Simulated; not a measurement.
# Dimethylacetamide (C4H9NO): single points with varied inputs

Aim: run dimethylacetamide (C4H9NO) under a spread of inputs, and see what each costs and gives.

Computed with an electronic-structure code, Gaussian basis. Level: the settings change from run to run.

1 further run of the same task is left out (it didn't finish).

## Step 1: The geometry

An earlier PBE0-D4 in a triple-zeta def2 set relaxation fixed the geometry.

SMILES `CC(=O)N(C)C`, 15 atoms, charge 0, spin multiplicity 1.

Atoms are counted from 1 here; the program's logs count them from 0.

Bond lengths: C1–C2 1.511 Å, C1–H7 1.087 Å, C1–H8 1.092 Å, C1–H9 1.092 Å, C2–O3 1.218 Å, C2–N4 1.363 Å, N4–C5 1.441 Å, N4–C6 1.438 Å, C5–H10 1.087 Å, C5–H11 1.095 Å, C5–H12 1.095 Å, C6–H13 1.086 Å, C6–H14 1.096 Å, C6–H15 1.096 Å. Angles: C2–C1–H7 107.2°, C2–C1–H8 111.9°, C2–C1–H9 111.8°, H7–C1–H8 109.0°, H7–C1–H9 109.0°, H8–C1–H9 108.0°, C1–C2–O3 120.6°, C1–C2–N4 117.5°, O3–C2–N4 121.9°, C2–N4–C5 119.3°, C2–N4–C6 125.2°, C5–N4–C6 115.5°, N4–C5–H10 108.6°, N4–C5–H11 110.6°, N4–C5–H12 110.6°, H10–C5–H11 109.4°, H10–C5–H12 109.5°, H11–C5–H12 108.2° and more.

## Step 2: RPBE/def2-TZVPP

Set apart from the defaults: high accuracy, the search for lower states set to off.

Input file in.yaml:

```yaml
crystal:
  periodic: [false, false, false]
  atoms:
    - {symbol: C, position_ang: [0.034492, -0.822776, 1.839739]}
    - {symbol: C, position_ang: [0.747937, -0.605232, 0.525497]}
    - {symbol: O, position_ang: [1.854635, -1.076694, 0.335640]}
    - {symbol: N, position_ang: [0.106114, 0.133286, -0.423813]}
    - {symbol: C, position_ang: [0.748045, 0.361284, -1.693927]}
    - {symbol: C, position_ang: [-1.199409, 0.716855, -0.276218]}
    - {symbol: H, position_ang: [0.687356, -1.428722, 2.462767]}
    - {symbol: H, position_ang: [-0.915084, -1.345827, 1.705275]}
    - {symbol: H, position_ang: [-0.169888, 0.120511, 2.351553]}
    - {symbol: H, position_ang: [1.718800, -0.127848, -1.684846]}
    - {symbol: H, position_ang: [0.142091, -0.046486, -2.510293]}
    - {symbol: H, position_ang: [0.881777, 1.433997, -1.870345]}
    - {symbol: H, position_ang: [-1.612518, 0.519493, 0.708543]}
    - {symbol: H, position_ang: [-1.154027, 1.803154, -0.415480]}
    - {symbol: H, position_ang: [-1.892019, 0.314303, -1.024792]}
basis:
  gaussian: {orbitals: def2-TZVPP}
hamiltonian: {xc: {name: RPBE}}
accuracy: high
scf: {lower_state_search: off}
output: {forces: true}
```

On the command line:

```bash
$ dft run in.yaml --threads 2 --pin off --events-out ev --progress --plain --max-ram 32768MiB --backend cuda --devices 0, --max-vram 18GiB
```

Log, shortened:

```text
Functional definition: RPBE
  name "RPBE"
  cite "Hammer, Hansen & Nørskov, Phys. Rev. B 59, 7413 (1999) doi:10.1103/PhysRevB.59.7413"
  cite "Perdew, Burke & Ernzerhof, Phys. Rev. Lett. 77, 3865 (1996) doi:10.1103/PhysRevLett.77.3865"
[...]
5721 factors; integrals over basis functions are off by at most 5.6e-8 eV
[...]
mean field -7835.42367674 eV, -287.9465090794 hartree, gradient 2.8e-8 eV, S^2 0.000000; 0 other end points of the search recorded, 0 dependent functions left out
[...]
reference -7835.42368110 eV, -287.9465092395 hartree; 24, 24 occupied and 288, 288 virtual orbitals, 5721 factors
Total energy: -7835.42368110 eV, -287.9465092395 hartree
Atom 0 at     0.034492    -0.822776     1.839739 Å, force    -0.137919    -0.051840     0.274149 eV/Å
Atom 1 at     0.747937    -0.605232     0.525497 Å, force    -0.545158     0.092944     0.420042 eV/Å
Atom 2 at     1.854635    -1.076694     0.335640 Å, force     1.439257    -0.637914    -0.194217 eV/Å
Atom 3 at     0.106114     0.133286    -0.423813 Å, force    -0.186912     0.177171    -0.181491 eV/Å
Atom 4 at     0.748045     0.361284    -1.693927 Å, force     0.166656     0.070275    -0.355159 eV/Å
Atom 5 at    -1.199409     0.716855    -0.276218 Å, force    -0.349575     0.159642     0.040488 eV/Å
Atom 6 at     0.687356    -1.428722     2.462767 Å, force     0.127582    -0.139279     0.169292 eV/Å
Atom 7 at    -0.915084    -1.345827     1.705275 Å, force    -0.231249    -0.135186     0.025541 eV/Å
Atom 8 at    -0.169888     0.120511     2.351553 Å, force    -0.062727     0.197432     0.171155 eV/Å
Atom 9 at     1.718800    -0.127848    -1.684846 Å, force     0.220805    -0.094043    -0.037226 eV/Å
Atom 10 at     0.142091    -0.046486    -2.510293 Å, force    -0.129271    -0.086079    -0.224941 eV/Å
Atom 11 at     0.881777     1.433997    -1.870345 Å, force     0.042554     0.258995    -0.075644 eV/Å
Atom 12 at    -1.612518     0.519493     0.708543 Å, force    -0.120892    -0.015901     0.185261 eV/Å
Atom 13 at    -1.154027     1.803154    -0.415480 Å, force    -0.028717     0.279533    -0.035411 eV/Å
Atom 14 at    -1.892019     0.314303    -1.024792 Å, force    -0.204433    -0.075750    -0.181838 eV/Å
Dipole moment:    -0.663391     0.358661    -0.061808 e Å
Checks for a lower state left out: stability, starts, cluster_reference, orbital_swaps, neighbouring_geometries, increment
```

Wall time 15 s (1 × H100 (card shared with other runs) with 2 threads of AMD EPYC 7R13, shared host); peak host memory 1.3 GiB.

Largest force 1.586 eV/Å, dipole 3.63 D.

## Step 3: wB97M-V/aug-pcseg-2

Set apart from the defaults: unrestricted orbitals, a grid of angular degree 47, the search for lower states set to off.

in.yaml: that of step 2 with these lines changed.

```diff
@@ -19,6 +19,5 @@
 basis:
-  gaussian: {orbitals: def2-TZVPP}
-hamiltonian: {xc: {name: RPBE}}
-accuracy: high
+  gaussian: {orbitals: aug-pcseg-2, final_grid: {core_spheres: 20, valence_spheres: 16, degree: 47}}
+magnetization: {spin_polarized: true, initial_magnetization: 0}
+hamiltonian: {xc: {name: wB97M-V}}
 scf: {lower_state_search: off}
-output: {forces: true}
```

Same command.

Log, shortened:

```text
Functional definition: wB97M-V
  name "wB97M-V"
  cite "Mardirossian & Head-Gordon, J. Chem. Phys. 144, 214110 (2016) doi:10.1063/1.4952647"
  cite "Becke, J. Chem. Phys. 107, 8554 (1997) doi:10.1063/1.475007"
  cite "Vydrov & Van Voorhis, J. Chem. Phys. 133, 244103 (2010) doi:10.1063/1.3521275"
  # Of w^i u^j: cxij and so on, Table III.
[...]
  gx(w, u) = 1 - cx + cx01*u + cx10*w
  gss(w, u) = css00 + css04*u^4 + css10*w + css20*w^2 + css43*w^4*u^3
  gos(w, u) = cos00 + cos10*w + (cos20 + cos21*u)*w^2 + (cos60 + cos61*u)*w^6
[...]
      + integral(e_c_pw_mod_opposite_spin*gos(b97_w_opposite, b97_u_opposite)) + vv10(b, c)
[...]
1744 factors; their error is unknown
827 factors; integrals over basis functions are off by at most 2.6e-5 eV
[...]
mean field -7831.63896642 eV, -287.8074235404 hartree, gradient 8.7e-6 eV, S^2 0.000000; 0 other end points of the search recorded, 0 dependent functions left out
reference -7831.63905130 eV, -287.8074266595 hartree; 24, 24 occupied and 459, 459 virtual orbitals, 1744 factors
Total energy: -7831.63905130 eV, -287.8074266595 hartree
Checks for a lower state left out: stability, starts, cluster_reference, orbital_swaps, neighbouring_geometries, increment
```

It took 14 s on 1 × H100 (card shared with other runs) with 2 threads of AMD EPYC 7R13, shared host; peak host memory 1.2 GiB.

⟨S²⟩ 0.000.

## Step 4: BHLYP/def2-TZVPP

Options: D3(BJ) dispersion.

in.yaml: that of step 3 with these lines changed.

```diff
@@ -19,5 +19,3 @@
 basis:
-  gaussian: {orbitals: aug-pcseg-2, final_grid: {core_spheres: 20, valence_spheres: 16, degree: 47}}
-magnetization: {spin_polarized: true, initial_magnetization: 0}
-hamiltonian: {xc: {name: wB97M-V}}
-scf: {lower_state_search: off}
+  gaussian: {orbitals: def2-TZVPP}
+hamiltonian: {xc: {name: BHLYP}, dispersion: d3bj}
```

Launched as before.

Log:

```text
Functional definition: BHLYP
  name "BHLYP"
  cite "Becke, J. Chem. Phys. 98, 1372 (1993) doi:10.1063/1.464304"
  cite "Becke, Phys. Rev. A 38, 3098 (1988) doi:10.1103/PhysRevA.38.3098"
  cite "Lee, Yang & Parr, Phys. Rev. B 37, 785 (1988) doi:10.1103/PhysRevB.37.785"
  parameter a = 0.5
  exchange = (1 - a)*b88_x + a*exact_x
  correlation = lyp_c
1761 factors; their error is unknown
mean field evaluation 1: about -7823.0153 eV, gradient 6.1e1 eV
mean field evaluation 2: about -7824.3853 eV, gradient 5.8e1 eV
mean field evaluation 4: about -7830.5607 eV, gradient 3.1e0 eV
mean field evaluation 8: about -7830.5831 eV, gradient 6.2e-2 eV
mean field evaluation 16: about -7830.6137 eV, gradient 1.5e-4 eV
mean field -7830.61367527 eV, -287.7697447857 hartree, gradient 3.0e-5 eV, S^2 0.000000; 0 other end points of the search recorded, 0 dependent functions left out
reference -7830.61387716 eV, -287.7697522048 hartree; 24, 24 occupied and 288, 288 virtual orbitals, 1761 factors
Total energy: -7831.00704929 eV, -287.7842010143 hartree
```

Run time: 6.5 s. Hardware: 1 × H100 (card shared with other runs) with 2 threads of AMD EPYC 7R13, shared host; peak host memory 0.85 GiB.

## Step 5: wB97X/def2-mTZVP

Set apart from the defaults: charge +1, multiplicity 2.

in.yaml: that of step 4 with these lines changed.

```diff
@@ -19,3 +19,6 @@
 basis:
-  gaussian: {orbitals: def2-TZVPP}
-hamiltonian: {xc: {name: BHLYP}, dispersion: d3bj}
+  gaussian: {orbitals: def2-mTZVP}
+total_charge: 1
+magnetization: {spin_polarized: true, initial_magnetization: 1}
+hamiltonian: {xc: {name: wB97X}}
+output: {forces: true}
```

On the command line:

```bash
$ dft run in.yaml --threads 2 --pin off --events-out ev --progress --plain --max-ram 32768MiB --backend cpu
```

Log, shortened:

```text
Functional definition: wB97X
  name "wB97X"
  cite "Chai & Head-Gordon, J. Chem. Phys. 128, 084106 (2008) doi:10.1063/1.2834918"
  cite "Becke, J. Chem. Phys. 107, 8554 (1997) doi:10.1063/1.475007"
[...]
  # The coefficients of nought are those of the uniform gas.
[...]
      + exact_x_lr(omega)
[...]
      + integral(e_c_pw_opposite_spin*poly(b97_u_opposite, 1, cos1, cos2, cos3, cos4))
1393 factors; integrals over basis functions are off by at most 1.1e-3 eV
404 factors; integrals over basis functions are off by at most 1.2e-5 eV
[...]
mean field -7823.57718852 eV, -287.5111586670 hartree, gradient 1.8e-6 eV, S^2 0.780931; 2 other end points of the search recorded, 0 dependent functions left out
[...]
reference -7823.57715399 eV, -287.5111573983 hartree; 24, 23 occupied and 122, 123 virtual orbitals, 1393 factors
Total energy: -7823.57715399 eV, -287.5111573983 hartree
[...]
Atom 5 at    -1.199409     0.716855    -0.276218 Å, force    -0.684273     0.071550     0.735434 eV/Å
Atom 6 at     0.687356    -1.428722     2.462767 Å, force    -0.049299     0.032256    -0.017075 eV/Å
Atom 7 at    -0.915084    -1.345827     1.705275 Å, force     0.063558    -0.021294     0.001778 eV/Å
Atom 8 at    -0.169888     0.120511     2.351553 Å, force     0.056010    -0.036771    -0.006560 eV/Å
Atom 9 at     1.718800    -0.127848    -1.684846 Å, force    -0.036628     0.056908    -0.089336 eV/Å
Atom 10 at     0.142091    -0.046486    -2.510293 Å, force    -0.125538     0.057552     0.164422 eV/Å
Atom 11 at     0.881777     1.433997    -1.870345 Å, force    -0.170290    -0.034446     0.123032 eV/Å
Atom 12 at    -1.612518     0.519493     0.708543 Å, force     0.039268     0.005613    -0.080536 eV/Å
Atom 13 at    -1.154027     1.803154    -0.415480 Å, force     0.202387    -0.120515    -0.141513 eV/Å
Atom 14 at    -1.892019     0.314303    -1.024792 Å, force     0.260759    -0.024691    -0.094086 eV/Å
Dipole moment:    -0.722948     0.509353    -0.342241 e Å
```

It took 31 s on 2 threads of AMD EPYC 7R13, shared host; peak memory 0.71 GiB.

Largest force 3.585 eV/Å, ⟨S²⟩ 0.781.

## Step 6: B97/cc-pVDZ

Options: multiplicity 3, coordinates scaled by 0.92.

Input file in.yaml:

```yaml
crystal:
  periodic: [false, false, false]
  atoms:
    - {symbol: C, position_ang: [0.031732, -0.756954, 1.692560]}
    - {symbol: C, position_ang: [0.688102, -0.556813, 0.483457]}
    - {symbol: O, position_ang: [1.706264, -0.990559, 0.308789]}
    - {symbol: N, position_ang: [0.097625, 0.122623, -0.389908]}
    - {symbol: C, position_ang: [0.688201, 0.332382, -1.558413]}
    - {symbol: C, position_ang: [-1.103457, 0.659507, -0.254120]}
    - {symbol: H, position_ang: [0.632367, -1.314425, 2.265746]}
    - {symbol: H, position_ang: [-0.841877, -1.238160, 1.568853]}
    - {symbol: H, position_ang: [-0.156297, 0.110870, 2.163429]}
    - {symbol: H, position_ang: [1.581296, -0.117620, -1.550058]}
    - {symbol: H, position_ang: [0.130724, -0.042767, -2.309469]}
    - {symbol: H, position_ang: [0.811235, 1.319278, -1.720718]}
    - {symbol: H, position_ang: [-1.483516, 0.477933, 0.651860]}
    - {symbol: H, position_ang: [-1.061705, 1.658901, -0.382241]}
    - {symbol: H, position_ang: [-1.740657, 0.289159, -0.942808]}
basis:
  gaussian: {orbitals: cc-pVDZ}
magnetization: {spin_polarized: true, initial_magnetization: 2}
hamiltonian: {xc: {name: B97}}
output: {forces: true}
```

Launched as before.

Log, shortened:

```text
Functional definition: B97
  name "B97"
  cite "Becke, J. Chem. Phys. 107, 8554 (1997) doi:10.1063/1.475007"
[...]
      + integral(e_c_pw_opposite_spin*poly(b97_u_opposite, cos0, cos1, cos2))
1173 factors; integrals over basis functions are off by at most 8.9e-4 eV
[...]
mean field -7819.44361270 eV, -287.3592525574 hartree, gradient 1.9e-5 eV, S^2 2.005351; 5 other end points of the search recorded, 0 dependent functions left out
[...]
reference -7819.44363979 eV, -287.3592535529 hartree; 25, 23 occupied and 104, 106 virtual orbitals, 1173 factors
Total energy: -7819.44363979 eV, -287.3592535529 hartree
Atom 0 at     0.031732    -0.756954     1.692560 Å, force     0.431581    -0.351140    -0.020444 eV/Å
Atom 1 at     0.688102    -0.556813     0.483457 Å, force   -11.631401     2.641269     7.776679 eV/Å
[...]
Atom 5 at    -1.103457     0.659507    -0.254120 Å, force    -0.870315    -0.177681     0.172157 eV/Å
Atom 6 at     0.632367    -1.314425     2.265746 Å, force     2.445416    -2.498793     2.861229 eV/Å
Atom 7 at    -0.841877    -1.238160     1.568853 Å, force    -4.360309    -2.435770    -0.102770 eV/Å
Atom 8 at    -0.156297     0.110870     2.163429 Å, force    -1.038933     4.077463     2.663193 eV/Å
Atom 9 at     1.581296    -0.117620    -1.550058 Å, force     4.025066    -1.864395    -0.400149 eV/Å
Atom 10 at     0.130724    -0.042767    -2.309469 Å, force    -2.203829    -1.630834    -3.760354 eV/Å
Atom 11 at     0.811235     1.319278    -1.720718 Å, force     0.494097     4.490055    -1.034053 eV/Å
Atom 12 at    -1.483516     0.477933     0.651860 Å, force    -1.875188    -0.606152     3.881947 eV/Å
Atom 13 at    -1.061705     1.658901    -0.382241 Å, force     0.002769     4.571628    -0.638542 eV/Å
Atom 14 at    -1.740657     0.289159    -0.942808 Å, force    -3.150748    -1.393816    -3.109000 eV/Å
Dipole moment:    -0.362993     0.289282    -0.210703 e Å
```

Run time: 28 s. Hardware: 2 threads of AMD EPYC 7R13, shared host.

Largest force 21.520 eV/Å, dipole 2.45 D, ⟨S²⟩ 2.005.

## Step 7: RPBE/def2-TZVPP

This run has unrestricted orbitals, D4 dispersion.

Input file in.yaml:

```yaml
crystal:
  periodic: [false, false, false]
  atoms:
    - {symbol: C, position_ang: [0.034492, -0.822776, 1.839739]}
    - {symbol: C, position_ang: [0.747937, -0.605232, 0.525497]}
    - {symbol: O, position_ang: [1.854635, -1.076694, 0.335640]}
    - {symbol: N, position_ang: [0.106114, 0.133286, -0.423813]}
    - {symbol: C, position_ang: [0.748045, 0.361284, -1.693927]}
    - {symbol: C, position_ang: [-1.199409, 0.716855, -0.276218]}
    - {symbol: H, position_ang: [0.687356, -1.428722, 2.462767]}
    - {symbol: H, position_ang: [-0.915084, -1.345827, 1.705275]}
    - {symbol: H, position_ang: [-0.169888, 0.120511, 2.351553]}
    - {symbol: H, position_ang: [1.718800, -0.127848, -1.684846]}
    - {symbol: H, position_ang: [0.142091, -0.046486, -2.510293]}
    - {symbol: H, position_ang: [0.881777, 1.433997, -1.870345]}
    - {symbol: H, position_ang: [-1.612518, 0.519493, 0.708543]}
    - {symbol: H, position_ang: [-1.154027, 1.803154, -0.415480]}
    - {symbol: H, position_ang: [-1.892019, 0.314303, -1.024792]}
basis:
  gaussian: {orbitals: def2-TZVPP}
magnetization: {spin_polarized: true, initial_magnetization: 0}
hamiltonian: {xc: {name: RPBE}, dispersion: d4}
output: {forces: true}
```

On the command line:

```bash
$ dft run in.yaml --threads 2 --pin off --events-out ev --progress --plain --max-ram 32768MiB --backend cuda --devices 0, --max-vram 18GiB
```

Log, shortened:

```text
Functional definition: RPBE
  name "RPBE"
  cite "Hammer, Hansen & Nørskov, Phys. Rev. B 59, 7413 (1999) doi:10.1103/PhysRevB.59.7413"
  cite "Perdew, Burke & Ernzerhof, Phys. Rev. Lett. 77, 3865 (1996) doi:10.1103/PhysRevLett.77.3865"
[...]
1557 factors; their error is unknown
[...]
mean field -7835.42367660 eV, -287.9465090742 hartree, gradient 5.7e-5 eV, S^2 0.000000; 0 other end points of the search recorded, 0 dependent functions left out
[...]
reference -7835.42372449 eV, -287.9465108342 hartree; 24, 24 occupied and 288, 288 virtual orbitals, 1557 factors
Total energy: -7836.60054899 eV, -287.9897583369 hartree
Atom 0 at     0.034492    -0.822776     1.839739 Å, force    -0.125903    -0.012213     0.169925 eV/Å
Atom 1 at     0.747937    -0.605232     0.525497 Å, force    -0.595117     0.134202     0.382553 eV/Å
[...]
Atom 5 at    -1.199409     0.716855    -0.276218 Å, force    -0.245403     0.100046     0.057527 eV/Å
Atom 6 at     0.687356    -1.428722     2.462767 Å, force     0.128215    -0.130309     0.148222 eV/Å
Atom 7 at    -0.915084    -1.345827     1.705275 Å, force    -0.217834    -0.110181    -0.001939 eV/Å
Atom 8 at    -0.169888     0.120511     2.351553 Å, force    -0.063081     0.195062     0.131820 eV/Å
Atom 9 at     1.718800    -0.127848    -1.684846 Å, force     0.206570    -0.096141    -0.016080 eV/Å
Atom 10 at     0.142091    -0.046486    -2.510293 Å, force    -0.136168    -0.081140    -0.192404 eV/Å
Atom 11 at     0.881777     1.433997    -1.870345 Å, force     0.024840     0.242277    -0.052582 eV/Å
Atom 12 at    -1.612518     0.519493     0.708543 Å, force    -0.088278    -0.033883     0.188002 eV/Å
Atom 13 at    -1.154027     1.803154    -0.415480 Å, force    -0.006407     0.255660    -0.039392 eV/Å
Atom 14 at    -1.892019     0.314303    -1.024792 Å, force    -0.171796    -0.079204    -0.176936 eV/Å
Dipole moment:    -0.663386     0.358658    -0.061805 e Å
```

Wall time 17 s (1 × H100 (card shared with other runs) with 2 threads of AMD EPYC 7R13, shared host); peak host memory 0.88 GiB.

Largest force 1.481 eV/Å, dipole 3.63 D, ⟨S²⟩ 0.000.

## Step 8: B3LYP5/def2-SVP

Set apart from the defaults: a point charge of -1.00 e beside it.

in.yaml: that of step 7 with these lines changed.

```diff
@@ -19,5 +19,4 @@
 basis:
-  gaussian: {orbitals: def2-TZVPP}
-magnetization: {spin_polarized: true, initial_magnetization: 0}
-hamiltonian: {xc: {name: RPBE}, dispersion: d4}
+  gaussian: {orbitals: def2-SVP, point_charges: [{charge: -1.00, position_ang: [6.732, -0.739, -0.979]}]}
+hamiltonian: {xc: {name: B3LYP5}}
 output: {forces: true}
```

On the command line:

```bash
$ dft run in.yaml --threads 2 --pin off --events-out ev --progress --plain --max-ram 32768MiB --backend cpu
```

Log, shortened:

```text
Functional definition: B3LYP5
  name "B3LYP5"
  cite "Stephens, Devlin, Chabalowski & Frisch, J. Phys. Chem. 98, 11623 (1994) doi:10.1021/j100096a001"
  cite "Becke, Phys. Rev. A 38, 3098 (1988) doi:10.1103/PhysRevA.38.3098"
  cite "Lee, Yang & Parr, Phys. Rev. B 37, 785 (1988) doi:10.1103/PhysRevB.37.785"
  cite "Vosko, Wilk & Nusair, Can. J. Phys. 58, 1200 (1980) doi:10.1139/p80-159"
[...]
1320 factors; integrals over basis functions are off by at most 1.5e-3 eV
[...]
mean field -7821.45228704 eV, -287.4330699779 hartree, gradient 3.4e-5 eV, S^2 0.000000; 0 other end points of the search recorded, 0 dependent functions left out
[...]
reference -7821.45251956 eV, -287.4330785228 hartree; 24, 24 occupied and 105, 105 virtual orbitals, 1320 factors
Total energy: -7821.45251956 eV, -287.4330785228 hartree
[...]
Atom 5 at    -1.199409     0.716855    -0.276218 Å, force     0.188503    -0.073661    -0.000465 eV/Å
Atom 6 at     0.687356    -1.428722     2.462767 Å, force     0.210763    -0.180927     0.190040 eV/Å
Atom 7 at    -0.915084    -1.345827     1.705275 Å, force    -0.309329    -0.168816    -0.007121 eV/Å
Atom 8 at    -0.169888     0.120511     2.351553 Å, force    -0.069898     0.275197     0.190700 eV/Å
Atom 9 at     1.718800    -0.127848    -1.684846 Å, force     0.348930    -0.124947    -0.012824 eV/Å
Atom 10 at     0.142091    -0.046486    -2.510293 Å, force    -0.185772    -0.123078    -0.302037 eV/Å
Atom 11 at     0.881777     1.433997    -1.870345 Å, force     0.077574     0.323446    -0.093670 eV/Å
Atom 12 at    -1.612518     0.519493     0.708543 Å, force    -0.171646    -0.028576     0.281561 eV/Å
Atom 13 at    -1.154027     1.803154    -0.415480 Å, force    -0.058153     0.372593    -0.051584 eV/Å
Atom 14 at    -1.892019     0.314303    -1.024792 Å, force    -0.292990    -0.086589    -0.246965 eV/Å
Dipole moment:    -0.488157     0.316018    -0.074091 e Å
```

Run time: 2.8 s. Hardware: 2 threads of AMD EPYC 7R13, shared host.

Largest force 0.798 eV/Å, dipole 2.82 D.

(Part 1 of 2 ends here.)
